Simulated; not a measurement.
For 1T (CdI2-type) HfSe2, PBEsol+SOC (plane waves, PAW) gives:

* **equilibrium lattice constant a**: 3.701 Å
* **c axis length**: 6.202 Å
* **bulk modulus**: 19.1 GPa
* **band gap at the measured cell (atoms relaxed with PBEsol)**: 0.21 eV

Task: What does r²SCAN (plane waves, PAW) give for the same quantities?

Result: 
- lattice constant a: 3.773 Å (rises by 1.9 %)
- lattice parameter c: 6.459 Å (increases by 4.1 %)
- bulk modulus: 15.0 GPa (falls by 21 %)
- band gap at the measured cell (atoms relaxed with PBEsol): 0.77 eV (increases by 0.56 eV)

For comparison: lattice constant a 3.748 Å (measured, temperature not stated, no zero-point or thermal correction; as tabulated in Björkman (2014), arXiv:1406.2436); lattice parameter c 6.153 Å (measured, temperature not stated, zero-point anharmonic expansion removed (computed with revB86b-DF2); no thermal correction; as tabulated in Björkman (2014), arXiv:1406.2436); band gap 1.1 eV (measured, temperature not stated, no zero-point or thermal correction; as tabulated in Das et al. (2018), arXiv:1807.05623).

Changes are worked out from the printed values.

Unless a cell is named, each level is at its own relaxed cell (PBEsol+SOC 24.53, r²SCAN 26.54 Å³/atom).

Levels without +SOC leave out spin–orbit coupling, which shifts energies and cells of such heavy elements.

Levels without +SOC have no spin–orbit coupling; where heavier elements are present it shifts gaps, mostly down, and can invert bands. Density-functional gaps are differences of (generalised) Kohn–Sham levels.

Caveats: for a layered or molecular solid the relaxed cell lies over 5 % above the published volume, where the minimum can be shallow (r²SCAN); the cell comes from a level without a dispersion term, which matters for the spacing of layers, chains or molecules (PBEsol+SOC, r²SCAN). The program's density-functional and Hartree–Fock values are scalar-relativistic unless marked +SOC, with PAW data made under PBE.
